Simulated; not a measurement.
A comparison from first-principles data. Bulk modulus and its pressure derivative give the pressure that a small compression needs; a soft, simple solid makes a sensitive pressure gauge, a stiff one a good anvil or seat.

The yardstick is MgO. Hydrostatic compression by 5 % of the volume (V₀/V = 1.0526), no change of phase.

Computed with a plane-wave PAW program. B₀, B₀′: r²SCAN, Birch–Murnaghan fit of energy against volume; volume per atom: r²SCAN, relaxed cell.

Runs started from generated or typed cells of the structure named: fcc Au; TiSi2; MgO; CuGaSe2; bcc Na; WC; dhcp La. Not checked to be the ambient phase: LiPt (P-6m2, hP2). No claim is made that these are known or stable phases: PbZrO3 (Amm2, oS10). Over 15 meV/atom above the lowest phase of their formula at hand: TiSi2 (24 meV/atom, r²SCAN). Spin–orbit coupling is left out unless named.

Working rules: linear estimate = B₀ × compression; P = (B₀/B₀′)[(V₀/V)^B₀′ − 1]; modulus under load = B₀ + B₀′P; relative pressure = P/P_ref.

| crystal | B₀ (GPa) | B₀′ | V (Å³/atom) | measured B₀ (GPa) | linear estimate (GPa) | Murnaghan pressure (GPa) | modulus there (GPa) | pressure (relative) |
|---|---|---|---|---|---|---|---|---|
| fcc Au | 153 | 5.9 | 17.53 | 182 | 7.7 | 9.159 | 207 | 0.96 |
| PdIn (CsCl type) | 132 | 5.6 | 17.43 | – | 6.6 | 7.838 | 176 | 0.82 |
| TiSi2 (Fddd) | 147 | 4.4 | 13.96 | – | 7.4 | 8.453 | 184 | 0.89 |
| MgO (rock salt), reference | 167 | 4.1 | 9.29 | 170 | 8.4 | 9.527 | 206 | 1.00 |
| PbZrO3 (Amm2, oS10) | 127 | 5.9 | 14.68 | – | 6.4 | 7.602 | 172 | 0.80 |
| CuGaSe2 (chalcopyrite) | 69.7 | 4.8 | 21.82 | – | 3.5 | 4.051 | 89.1 | 0.43 |
| bcc Na | 7.66 | 3.6 | 37.67 | 7.90 | 0.38 | 0.4312 | 9.21 | 0.045 |
| WC (P-6m2) | 400 | 4.2 | 10.41 | – | 20 | 12.58 | 453 | 1.32 |
| dhcp La | 23.0 | 2.0 | 37.24 | – | 1.2 | 1.242 | 25.5 | 0.130 |
| LiPt (P-6m2, hP2) | 117 | 4.2 | 13.61 | – | 5.9 | 6.692 | 145 | 0.70 |

Check the column «Murnaghan pressure (GPa)» against the rules: one row is wrong, and what depends on it inherits the slip. Find and correct it.

The row of WC shows 12.58. From its own inputs, P = (400/4.2) × (1.0526^4.2 − 1) = 22.88 GPa. Carried on: modulus there: 400 + 4.2 × 22.88 = 496 GPa; relative pressure: 22.88/9.527 = 2.4. The other rows agree with the rules.

With the correction: By relative pressure (highest first): WC (2.4 ± 0.19), MgO (1.00 ± 0.081) ≈ fcc Au (0.96 ± 0.078) ≈ TiSi2 (0.89 ± 0.072) ≈ PdIn (0.82 ± 0.066) ≈ PbZrO3 (Amm2, oS10) (0.80 ± 0.064), LiPt (P-6m2, hP2) (0.70 ± 0.057), CuGaSe2 (0.43 ± 0.034), dhcp La (0.130 ± 0.011), bcc Na (0.045 ± 0.0037). The ± follows from allowances picked for this note (B₀ 8 %, the scatter of the misses shown about their mean, B₀′ 0.4), carried to first order and added in quadrature, each row's own inputs moving alone; ≈ joins neighbours closer than their two ± added in quadrature.

B₀, computed minus measured: fcc Au −16 %, MgO −2 %, bcc Na −3 %. With the measured B₀ in place of the computed one, relative pressure becomes fcc Au 1.12, MgO 1.00, bcc Na 0.046, which changes the order among these rows.

B₀′ is the least certain number of such a fit, often by half a unit. Where several phases of a formula are at hand, those over 0.1 eV/atom above the lowest were not drawn (by r²SCAN where it compared them, else by the largest value; a layered or molecular lowest phase counts only with a dispersion term); other phases could lie lower still. Rows were sampled with a lean to familiar crystals, related or not, whatever their agreement with measurement; tables with many equal figures were not kept. Limits of the draw: no layered crystals, B₀′ of 2 to 8; no unfamiliar magnets, and cubic perovskites only if shown or known to be stable. As a rule kept out of such tables: 4f compounds, open-shell compounds run without a Hubbard term, cells found unstable in the tests at hand, cells close to a higher symmetry, and runs set to a pressure or over 12 % in volume from the crystal's fullest run. A dash marks a value that is not given here.

A measured value of the kinds listed is shown where the reference table holds a checked lead value of that kind for the structure, not marked there as doubtful, approximate or recalled, whatever its agreement with ours; values from the Materials Project, the COD, web pages and sources after 2024 are not used, and direct gaps only where our runs find the gap direct. Measured values: fcc Au B₀ (static lattice; 0 K value with the zero-point phonon effect removed), MgO B₀ (static lattice; 0 K value with the zero-point phonon effect removed), bcc Na B₀ (static lattice; 0 K value with the zero-point phonon effect removed), as given in Mejia-Rodriguez et al. 2018, arXiv:1807.09216.
